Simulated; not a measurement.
# AlH4 (doublet): r2SCAN, PBE0 over a scan of the distance Al1–H5, 6-31G

How well do these functionals follow the top wave-function level for AlH4 (doublet) over a scan of the distance Al1–H5?

The runs use an electronic-structure code, Gaussian basis; 6-31G, all electrons in the functionals.

Plan: r2SCAN, PBE0, at 1.290 Å; 1.425 Å; 1.595 Å; 1.728 Å; 1.965 Å; 2.207 Å; 2.579 Å; 2.910 Å; 3.594 Å; 4.319 Å; 5.540 Å.

32 further runs of the same task are left out: 8 for a known fault of the program, 2 for a mislabelled method, 17 that didn't finish, 5 set aside as unsound or not needed.

### Step 1. The system

The geometry derives from a PBE0/def2-TZVP stationary point (not a proven minimum). One bond is set to the value named and the two fragments are kept rigid.

5 atoms, charge 0, spin multiplicity 2.

Atoms are counted from 1 here; the program's logs count them from 0.

Bond lengths: Al1–H4 1.595 Å, Al1–H5 1.595 Å, H2–H3 0.766 Å. Angles: H4–Al1–H5 120.0°.

No dispersion term is added.

The geometry shown and the zero of energy belong to the point 1.595 Å. The yardstick, FCI, and other wave-function levels (R restricted, U unrestricted, valence and pair active spaces) come from earlier runs.

### Step 2. r2SCAN, 1.290 Å

The input, in.yaml:

```yaml
crystal:
  periodic: [false, false, false]
  atoms:
    - {symbol: Al, position_ang: [-0.054904, -0.008442, -0.133182]}
    - {symbol: H, position_ang: [0.453685, -0.006787, 1.985358]}
    - {symbol: H, position_ang: [-0.312103, -0.017495, 1.955975]}
    - {symbol: H, position_ang: [0.738264, 1.374721, -0.189211]}
    - {symbol: H, position_ang: [0.589884, -1.124442, -0.186967]}
basis:
  gaussian: {orbitals: 6-31G}
magnetization: {spin_polarized: true, initial_magnetization: 1}
hamiltonian: {xc: {name: r2SCAN}}
output: {forces: true}
```

Launch:

```
$ dft run in.yaml --threads 1 --pin off --events-out ev --progress --plain --max-ram 2393MiB
```

Log, cut to the lines that bear on the results:

```text
Functional definition: r2SCAN
  name "r2SCAN"
  cite "Furness, Kaplan, Ning, Perdew & Sun, J. Phys. Chem. Lett. 11, 8208 (2020) doi:10.1021/acs.jpclett.0c02405"
  cite "Furness, Kaplan, Ning, Perdew & Sun, J. Phys. Chem. Lett. 11, 9248 (2020) doi:10.1021/acs.jpclett.0c03077"
  parent r2scan
[...]
266 factors; integrals over basis functions are off by at most 1.1e-3 eV
[...]
mean field -6656.63610634 eV, -244.6268648781 hartree, gradient 2.6e-5 eV, S^2 0.751374; 0 other end points of the search recorded, 0 dependent functions left out
[...]
reference -6656.63612272 eV, -244.6268654801 hartree; 9, 8 occupied and 12, 13 virtual orbitals, 266 factors
Total energy: -6656.63612272 eV, -244.6268654801 hartree
Atom 0 at    -0.054904    -0.008442    -0.133182 Å, force    -3.919156     6.512099     0.158576 eV/Å
Atom 1 at     0.453685    -0.006787     1.985358 Å, force    -0.164654    -0.001972     0.142458 eV/Å
Atom 2 at    -0.312103    -0.017495     1.955975 Å, force     0.178252     0.004372     0.068323 eV/Å
Atom 3 at     0.738264     1.374721    -0.189211 Å, force     0.078174     0.252598    -0.022828 eV/Å
Atom 4 at     0.589884    -1.124442    -0.186967 Å, force     3.827383    -6.767097    -0.346530 eV/Å
Dipole moment:    -0.053190    -0.106019     0.197913 e Å
```

Run time: 1.3 s. Hardware: 1 thread of Arm Neoverse V2, shared host.

From the report: ⟨S²⟩ of the determinant 0.751 (pure doublet: 0.75).

### Step 3. r2SCAN, 1.425 Å

The input, in.yaml:

```yaml
crystal:
  periodic: [false, false, false]
  atoms:
    - {symbol: Al, position_ang: [-0.057097, -0.004647, -0.132999]}
    - {symbol: H, position_ang: [0.451492, -0.002992, 1.985541]}
    - {symbol: H, position_ang: [-0.314296, -0.013700, 1.956158]}
    - {symbol: H, position_ang: [0.736071, 1.378516, -0.189028]}
    - {symbol: H, position_ang: [0.655169, -1.237437, -0.192413]}
basis:
  gaussian: {orbitals: 6-31G}
magnetization: {spin_polarized: true, initial_magnetization: 1}
hamiltonian: {xc: {name: r2SCAN}}
```

Same command.

Log, cut to the lines that bear on the results:

```text
Functional definition: r2SCAN
  name "r2SCAN"
  cite "Furness, Kaplan, Ning, Perdew & Sun, J. Phys. Chem. Lett. 11, 8208 (2020) doi:10.1021/acs.jpclett.0c02405"
  cite "Furness, Kaplan, Ning, Perdew & Sun, J. Phys. Chem. Lett. 11, 9248 (2020) doi:10.1021/acs.jpclett.0c03077"
  parent r2scan
[...]
266 factors; integrals over basis functions are off by at most 1.1e-3 eV
[...]
mean field -6657.36590032 eV, -244.6536843121 hartree, gradient 3.3e-5 eV, S^2 0.751297; 0 other end points of the search recorded, 0 dependent functions left out
reference -6657.36591673 eV, -244.6536849153 hartree; 9, 8 occupied and 12, 13 virtual orbitals, 266 factors
Total energy: -6657.36591673 eV, -244.6536849153 hartree
```

It took 1.1 s on 1 thread of Arm Neoverse V2, shared host.

From the report: ⟨S²⟩ of the determinant 0.751 (pure doublet: 0.75).

### Step 4. r2SCAN, 1.595 Å

The input, in.yaml:

```yaml
crystal:
  periodic: [false, false, false]
  atoms:
    - {symbol: Al, position_ang: [-0.059867, 0.000147, -0.132768]}
    - {symbol: H, position_ang: [0.448722, 0.001802, 1.985772]}
    - {symbol: H, position_ang: [-0.317066, -0.008906, 1.956389]}
    - {symbol: H, position_ang: [0.733301, 1.383310, -0.188797]}
    - {symbol: H, position_ang: [0.737612, -1.380129, -0.199290]}
basis:
  gaussian: {orbitals: 6-31G}
magnetization: {spin_polarized: true, initial_magnetization: 1}
hamiltonian: {xc: {name: r2SCAN}}
output: {forces: true}
```

Launched as before.

Log:

```text
Functional definition: r2SCAN
  name "r2SCAN"
  cite "Furness, Kaplan, Ning, Perdew & Sun, J. Phys. Chem. Lett. 11, 8208 (2020) doi:10.1021/acs.jpclett.0c02405"
  cite "Furness, Kaplan, Ning, Perdew & Sun, J. Phys. Chem. Lett. 11, 9248 (2020) doi:10.1021/acs.jpclett.0c03077"
  parent r2scan
  parameter k0 = 0.174
  parameter k1 = 0.065
  parameter a1 = 4.9479
  exchange = r2scan_x(k0 = k0, k1 = k1, a1 = a1)
  correlation = r2scan_c
266 factors; integrals over basis functions are off by at most 1.1e-3 eV
mean field evaluation 1: about -6657.2539 eV, gradient 6.5e0 eV
mean field evaluation 2: about -6657.5319 eV, gradient 3.4e0 eV
mean field evaluation 4: about -6657.6550 eV, gradient 7.8e-2 eV
mean field evaluation 8: about -6657.6483 eV, gradient 7.1e-3 eV
mean field -6657.64832032 eV, -244.6640630556 hartree, gradient 7.8e-5 eV, S^2 0.751232; 0 other end points of the search recorded, 0 dependent functions left out
the calculation of the forces begins
reference -6657.64833656 eV, -244.6640636524 hartree; 9, 8 occupied and 12, 13 virtual orbitals, 266 factors
Total energy: -6657.64833656 eV, -244.6640636524 hartree
Atom 0 at    -0.059867     0.000147    -0.132768 Å, force    -0.297604    -0.000294    -0.237609 eV/Å
Atom 1 at     0.448722     0.001802     1.985772 Å, force    -0.184043    -0.004205     0.174429 eV/Å
Atom 2 at    -0.317066    -0.008906     1.956389 Å, force     0.216203     0.003287     0.088791 eV/Å
Atom 3 at     0.733301     1.383310    -0.188797 Å, force     0.132333     0.217436    -0.012547 eV/Å
Atom 4 at     0.737612    -1.380129    -0.199290 Å, force     0.133111    -0.216224    -0.013064 eV/Å
Dipole moment:    -0.100406    -0.000630     0.217281 e Å
```

It took 1.3 s on 1 thread of Arm Neoverse V2, shared host.

From the report: ⟨S²⟩ of the determinant 0.751 (pure doublet: 0.75).

### Step 5. r2SCAN, 1.728 Å

The input, in.yaml:

```yaml
crystal:
  periodic: [false, false, false]
  atoms:
    - {symbol: Al, position_ang: [-0.062019, 0.003873, -0.132589]}
    - {symbol: H, position_ang: [0.446570, 0.005528, 1.985951]}
    - {symbol: H, position_ang: [-0.319218, -0.005180, 1.956568]}
    - {symbol: H, position_ang: [0.731149, 1.387036, -0.188618]}
    - {symbol: H, position_ang: [0.801697, -1.491048, -0.204636]}
basis:
  gaussian: {orbitals: 6-31G}
magnetization: {spin_polarized: true, initial_magnetization: 1}
hamiltonian: {xc: {name: r2SCAN}}
output: {forces: true}
```

Same command.

Log:

```text
Functional definition: r2SCAN
  name "r2SCAN"
  cite "Furness, Kaplan, Ning, Perdew & Sun, J. Phys. Chem. Lett. 11, 8208 (2020) doi:10.1021/acs.jpclett.0c02405"
  cite "Furness, Kaplan, Ning, Perdew & Sun, J. Phys. Chem. Lett. 11, 9248 (2020) doi:10.1021/acs.jpclett.0c03077"
  parent r2scan
  parameter k0 = 0.174
  parameter k1 = 0.065
  parameter a1 = 4.9479
  exchange = r2scan_x(k0 = k0, k1 = k1, a1 = a1)
  correlation = r2scan_c
266 factors; integrals over basis functions are off by at most 1.1e-3 eV
mean field evaluation 1: about -6657.1856 eV, gradient 6.4e0 eV
mean field evaluation 2: about -6657.4391 eV, gradient 3.8e0 eV
mean field evaluation 4: about -6657.5919 eV, gradient 9.8e-2 eV
mean field evaluation 8: about -6657.5852 eV, gradient 3.7e-3 eV
mean field -6657.58519410 eV, -244.6617432098 hartree, gradient 1.8e-5 eV, S^2 0.751215; 0 other end points of the search recorded, 0 dependent functions left out
the calculation of the forces begins
reference -6657.58521023 eV, -244.6617438027 hartree; 9, 8 occupied and 12, 13 virtual orbitals, 266 factors
Total energy: -6657.58521023 eV, -244.6617438027 hartree
Atom 0 at    -0.062019     0.003873    -0.132589 Å, force     0.316969    -1.167222    -0.331680 eV/Å
Atom 1 at     0.446570     0.005528     1.985951 Å, force    -0.194253    -0.002714     0.189784 eV/Å
Atom 2 at    -0.319218    -0.005180     1.956568 Å, force     0.234892     0.001868     0.099949 eV/Å
Atom 3 at     0.731149     1.387036    -0.188618 Å, force     0.159775     0.212968    -0.006703 eV/Å
Atom 4 at     0.801697    -1.491048    -0.204636 Å, force    -0.517384     0.955100     0.048651 eV/Å
Dipole moment:    -0.125382     0.053480     0.227345 e Å
```

Run time: 1.3 s. Hardware: 1 thread of Arm Neoverse V2, shared host.

From the report: ⟨S²⟩ of the determinant 0.751 (pure doublet: 0.75).

From 1.595 Å: +0.063 eV.

### Step 6. r2SCAN, 1.965 Å

The input, in.yaml:

```yaml
crystal:
  periodic: [false, false, false]
  atoms:
    - {symbol: Al, position_ang: [-0.065869, 0.010536, -0.132268]}
    - {symbol: H, position_ang: [0.442720, 0.012191, 1.986272]}
    - {symbol: H, position_ang: [-0.323068, 0.001483, 1.956889]}
    - {symbol: H, position_ang: [0.727299, 1.393699, -0.188297]}
    - {symbol: H, position_ang: [0.916308, -1.689417, -0.214196]}
basis:
  gaussian: {orbitals: 6-31G}
magnetization: {spin_polarized: true, initial_magnetization: 1}
hamiltonian: {xc: {name: r2SCAN}}
```

Same command.

Log, cut to the lines that bear on the results:

```text
Functional definition: r2SCAN
  name "r2SCAN"
  cite "Furness, Kaplan, Ning, Perdew & Sun, J. Phys. Chem. Lett. 11, 8208 (2020) doi:10.1021/acs.jpclett.0c02405"
  cite "Furness, Kaplan, Ning, Perdew & Sun, J. Phys. Chem. Lett. 11, 9248 (2020) doi:10.1021/acs.jpclett.0c03077"
  parent r2scan
[...]
266 factors; integrals over basis functions are off by at most 1.1e-3 eV
[...]
mean field -6657.17380046 eV, -244.6466247723 hartree, gradient 2.7e-5 eV, S^2 0.751455; 0 other end points of the search recorded, 0 dependent functions left out
reference -6657.17381641 eV, -244.6466253587 hartree; 9, 8 occupied and 12, 13 virtual orbitals, 266 factors
Total energy: -6657.17381641 eV, -244.6466253587 hartree
```

Run time: 1.1 s. Hardware: 1 thread of Arm Neoverse V2, shared host.

From the report: ⟨S²⟩ of the determinant 0.751 (pure doublet: 0.75).

From 1.595 Å: +0.475 eV.

### Step 7. r2SCAN, 2.207 Å

The input, in.yaml:

```yaml
crystal:
  periodic: [false, false, false]
  atoms:
    - {symbol: Al, position_ang: [-0.069801, 0.017340, -0.131940]}
    - {symbol: H, position_ang: [0.438788, 0.018995, 1.986600]}
    - {symbol: H, position_ang: [-0.327000, 0.008287, 1.957217]}
    - {symbol: H, position_ang: [0.723367, 1.400503, -0.187969]}
    - {symbol: H, position_ang: [1.033338, -1.891970, -0.223958]}
basis:
  gaussian: {orbitals: 6-31G}
magnetization: {spin_polarized: true, initial_magnetization: 1}
hamiltonian: {xc: {name: r2SCAN}}
```

The command is unchanged.

Log, cut to the lines that bear on the results:

```text
Functional definition: r2SCAN
  name "r2SCAN"
  cite "Furness, Kaplan, Ning, Perdew & Sun, J. Phys. Chem. Lett. 11, 8208 (2020) doi:10.1021/acs.jpclett.0c02405"
  cite "Furness, Kaplan, Ning, Perdew & Sun, J. Phys. Chem. Lett. 11, 9248 (2020) doi:10.1021/acs.jpclett.0c03077"
  parent r2scan
[...]
266 factors; integrals over basis functions are off by at most 1.1e-3 eV
[...]
mean field -6656.60837377 eV, -244.6258457248 hartree, gradient 6.3e-5 eV, S^2 0.754295; 0 other end points of the search recorded, 0 dependent functions left out
reference -6656.60838959 eV, -244.6258463063 hartree; 9, 8 occupied and 12, 13 virtual orbitals, 266 factors
Total energy: -6656.60838959 eV, -244.6258463063 hartree
```

Run time: 1.2 s. Hardware: 1 thread of Arm Neoverse V2, shared host.

From the report: ⟨S²⟩ of the determinant 0.754 (pure doublet: 0.75).

From 1.595 Å: +1.040 eV.

### Step 8. r2SCAN, 2.579 Å

The input, in.yaml:

```yaml
crystal:
  periodic: [false, false, false]
  atoms:
    - {symbol: Al, position_ang: [-0.075844, 0.027800, -0.131436]}
    - {symbol: H, position_ang: [0.432745, 0.029455, 1.987104]}
    - {symbol: H, position_ang: [-0.333043, 0.018747, 1.957721]}
    - {symbol: H, position_ang: [0.717324, 1.410963, -0.187465]}
    - {symbol: H, position_ang: [1.213234, -2.203334, -0.238964]}
basis:
  gaussian: {orbitals: 6-31G}
magnetization: {spin_polarized: true, initial_magnetization: 1}
hamiltonian: {xc: {name: r2SCAN}}
```

The command is unchanged.

Log, cut to the lines that bear on the results:

```text
Functional definition: r2SCAN
  name "r2SCAN"
  cite "Furness, Kaplan, Ning, Perdew & Sun, J. Phys. Chem. Lett. 11, 8208 (2020) doi:10.1021/acs.jpclett.0c02405"
  cite "Furness, Kaplan, Ning, Perdew & Sun, J. Phys. Chem. Lett. 11, 9248 (2020) doi:10.1021/acs.jpclett.0c03077"
  parent r2scan
[...]
266 factors; integrals over basis functions are off by at most 1.1e-3 eV
[...]
mean field -6655.80192732 eV, -244.5962093643 hartree, gradient 3.5e-5 eV, S^2 0.832525; 2 other end points of the search recorded, 0 dependent functions left out
reference -6655.80194291 eV, -244.5962099374 hartree; 9, 8 occupied and 12, 13 virtual orbitals, 266 factors
Total energy: -6655.80194291 eV, -244.5962099374 hartree
```

Wall time 1.4 s (1 thread of Arm Neoverse V2, shared host).

From the report: ⟨S²⟩ of the determinant 0.833 (pure doublet: 0.75).

From 1.595 Å: +1.846 eV.

### Step 9. r2SCAN, 2.910 Å

The input, in.yaml:

```yaml
crystal:
  periodic: [false, false, false]
  atoms:
    - {symbol: Al, position_ang: [-0.081221, 0.037106, -0.130987]}
    - {symbol: H, position_ang: [0.427368, 0.038761, 1.987553]}
    - {symbol: H, position_ang: [-0.338420, 0.028053, 1.958170]}
    - {symbol: H, position_ang: [0.711947, 1.420269, -0.187016]}
    - {symbol: H, position_ang: [1.373302, -2.480381, -0.252317]}
basis:
  gaussian: {orbitals: 6-31G}
magnetization: {spin_polarized: true, initial_magnetization: 1}
hamiltonian: {xc: {name: r2SCAN}}
output: {forces: true}
```

The command is unchanged.

Log:

```text
Functional definition: r2SCAN
  name "r2SCAN"
  cite "Furness, Kaplan, Ning, Perdew & Sun, J. Phys. Chem. Lett. 11, 8208 (2020) doi:10.1021/acs.jpclett.0c02405"
  cite "Furness, Kaplan, Ning, Perdew & Sun, J. Phys. Chem. Lett. 11, 9248 (2020) doi:10.1021/acs.jpclett.0c03077"
  parent r2scan
  parameter k0 = 0.174
  parameter k1 = 0.065
  parameter a1 = 4.9479
  exchange = r2scan_x(k0 = k0, k1 = k1, a1 = a1)
  correlation = r2scan_c
266 factors; integrals over basis functions are off by at most 1.1e-3 eV
mean field evaluation 1: about -6653.8166 eV, gradient 9.4e0 eV
mean field evaluation 2: about -6647.6786 eV, gradient 1.4e1 eV
mean field evaluation 4: about -6655.2069 eV, gradient 1.5e0 eV
mean field evaluation 8: about -6655.3723 eV, gradient 9.3e-2 eV
mean field evaluation 16: about -6655.3654 eV, gradient 1.8e-4 eV
mean field -6655.36543242 eV, -244.5801684729 hartree, gradient 4.5e-5 eV, S^2 0.942963; 0 other end points of the search recorded, 0 dependent functions left out
the calculation of the forces begins
reference -6655.36544827 eV, -244.5801690550 hartree; 9, 8 occupied and 12, 13 virtual orbitals, 266 factors
Total energy: -6655.36544827 eV, -244.5801690550 hartree
Atom 0 at    -0.081221     0.037106    -0.130987 Å, force    -0.176802    -1.563565    -1.009396 eV/Å
Atom 1 at     0.427368     0.038761     1.987553 Å, force    -0.375521     0.219629     0.477569 eV/Å
Atom 2 at    -0.338420     0.028053     1.958170 Å, force     0.553495    -0.086225     0.289654 eV/Å
Atom 3 at     0.711947     1.420269    -0.187016 Å, force     0.469221     0.584396     0.195172 eV/Å
Atom 4 at     1.373302    -2.480381    -0.252317 Å, force    -0.470394     0.845766     0.047001 eV/Å
Dipole moment:    -0.116313     0.309268     0.336433 e Å
```

Wall time 1.5 s (1 thread of Arm Neoverse V2, shared host).

From the report: ⟨S²⟩ of the determinant 0.943 (pure doublet: 0.75).

From 1.595 Å: +2.283 eV.

### Step 10. r2SCAN, 3.594 Å

The input, in.yaml:

```yaml
crystal:
  periodic: [false, false, false]
  atoms:
    - {symbol: Al, position_ang: [-0.092332, 0.056338, -0.130060]}
    - {symbol: H, position_ang: [0.416257, 0.057993, 1.988480]}
    - {symbol: H, position_ang: [-0.349531, 0.047285, 1.959097]}
    - {symbol: H, position_ang: [0.700836, 1.439501, -0.186089]}
    - {symbol: H, position_ang: [1.704079, -3.052889, -0.279908]}
basis:
  gaussian: {orbitals: 6-31G}
magnetization: {spin_polarized: true, initial_magnetization: 1}
hamiltonian: {xc: {name: r2SCAN}}
output: {forces: true}
```

The command is unchanged.

Log:

```text
Functional definition: r2SCAN
  name "r2SCAN"
  cite "Furness, Kaplan, Ning, Perdew & Sun, J. Phys. Chem. Lett. 11, 8208 (2020) doi:10.1021/acs.jpclett.0c02405"
  cite "Furness, Kaplan, Ning, Perdew & Sun, J. Phys. Chem. Lett. 11, 9248 (2020) doi:10.1021/acs.jpclett.0c03077"
  parent r2scan
  parameter k0 = 0.174
  parameter k1 = 0.065
  parameter a1 = 4.9479
  exchange = r2scan_x(k0 = k0, k1 = k1, a1 = a1)
  correlation = r2scan_c
267 factors; integrals over basis functions are off by at most 1.1e-3 eV
mean field evaluation 1: about -6651.9029 eV, gradient 1.1e1 eV
mean field evaluation 2: about -6643.2895 eV, gradient 1.3e1 eV
mean field evaluation 4: about -6654.5695 eV, gradient 2.7e0 eV
mean field evaluation 8: about -6654.9622 eV, gradient 3.1e-1 eV
mean field evaluation 16: about -6654.9701 eV, gradient 1.4e-3 eV
mean field evaluation 32: about -6654.7448 eV, gradient 2.3e0 eV
mean field -6654.97008062 eV, -244.5656395622 hartree, gradient 3.2e-5 eV, S^2 0.960678; 3 other end points of the search recorded, 0 dependent functions left out
the calculation of the forces begins
reference -6654.97009660 eV, -244.5656401493 hartree; 9, 8 occupied and 12, 13 virtual orbitals, 267 factors
Total energy: -6654.97009660 eV, -244.5656401493 hartree
Atom 0 at    -0.092332     0.056338    -0.130060 Å, force    -0.643491    -1.200731    -1.198765 eV/Å
Atom 1 at     0.416257     0.057993     1.988480 Å, force    -0.412455     0.310928     0.577081 eV/Å
Atom 2 at    -0.349531     0.047285     1.959097 Å, force     0.637904    -0.117806     0.334363 eV/Å
Atom 3 at     0.700836     1.439501    -0.186089 Å, force     0.569773     0.742710     0.273062 eV/Å
Atom 4 at     1.704079    -3.052889    -0.279908 Å, force    -0.151730     0.264898     0.014258 eV/Å
Dipole moment:    -0.008092     0.238098     0.356042 e Å
```

Wall time 1.9 s (1 thread of Arm Neoverse V2, shared host).

From the report: ⟨S²⟩ of the determinant 0.961 (pure doublet: 0.75).

From 1.595 Å: +2.678 eV.

### Step 11. r2SCAN, 4.319 Å

The input, in.yaml:

```yaml
crystal:
  periodic: [false, false, false]
  atoms:
    - {symbol: Al, position_ang: [-0.104110, 0.076722, -0.129078]}
    - {symbol: H, position_ang: [0.404479, 0.078377, 1.989462]}
    - {symbol: H, position_ang: [-0.361309, 0.067669, 1.960079]}
    - {symbol: H, position_ang: [0.689058, 1.459885, -0.185107]}
    - {symbol: H, position_ang: [2.054682, -3.659713, -0.309154]}
basis:
  gaussian: {orbitals: 6-31G}
magnetization: {spin_polarized: true, initial_magnetization: 1}
hamiltonian: {xc: {name: r2SCAN}}
output: {forces: true}
```

Same command.

Log:

```text
Functional definition: r2SCAN
  name "r2SCAN"
  cite "Furness, Kaplan, Ning, Perdew & Sun, J. Phys. Chem. Lett. 11, 8208 (2020) doi:10.1021/acs.jpclett.0c02405"
  cite "Furness, Kaplan, Ning, Perdew & Sun, J. Phys. Chem. Lett. 11, 9248 (2020) doi:10.1021/acs.jpclett.0c03077"
  parent r2scan
  parameter k0 = 0.174
  parameter k1 = 0.065
  parameter a1 = 4.9479
  exchange = r2scan_x(k0 = k0, k1 = k1, a1 = a1)
  correlation = r2scan_c
267 factors; integrals over basis functions are off by at most 1.1e-3 eV
mean field evaluation 1: about -6649.8165 eV, gradient 1.3e1 eV
mean field evaluation 2: about -6641.8237 eV, gradient 1.4e1 eV
mean field evaluation 4: about -6654.6376 eV, gradient 2.1e0 eV
mean field evaluation 8: about -6654.8308 eV, gradient 2.4e-1 eV
mean field evaluation 16: about -6654.8462 eV, gradient 8.6e-2 eV
mean field evaluation 32: about -6654.8080 eV, gradient 1.9e-1 eV
mean field -6654.84682409 eV, -244.5611099681 hartree, gradient 3.3e-6 eV, S^2 0.915072; 3 other end points of the search recorded, 0 dependent functions left out
the calculation of the forces begins
reference -6654.84684016 eV, -244.5611105586 hartree; 9, 8 occupied and 12, 13 virtual orbitals, 267 factors
Total energy: -6654.84684016 eV, -244.5611105586 hartree
Atom 0 at    -0.104110     0.076722    -0.129078 Å, force    -0.850829    -1.117641    -1.300276 eV/Å
Atom 1 at     0.404479     0.078377     1.989462 Å, force    -0.421340     0.359490     0.632877 eV/Å
Atom 2 at    -0.361309     0.067669     1.960079 Å, force     0.675429    -0.134470     0.348357 eV/Å
Atom 3 at     0.689058     1.459885    -0.185107 Å, force     0.634755     0.828342     0.315818 eV/Å
Atom 4 at     2.054682    -3.659713    -0.309154 Å, force    -0.038015     0.064278     0.003223 eV/Å
Dipole moment:     0.083827     0.143781     0.361289 e Å
```

It took 2.8 s on 1 thread of Arm Neoverse V2, shared host.

From the report: ⟨S²⟩ of the determinant 0.915 (pure doublet: 0.75).

From 1.595 Å: +2.801 eV.

(Continued in part 2 of 3.)
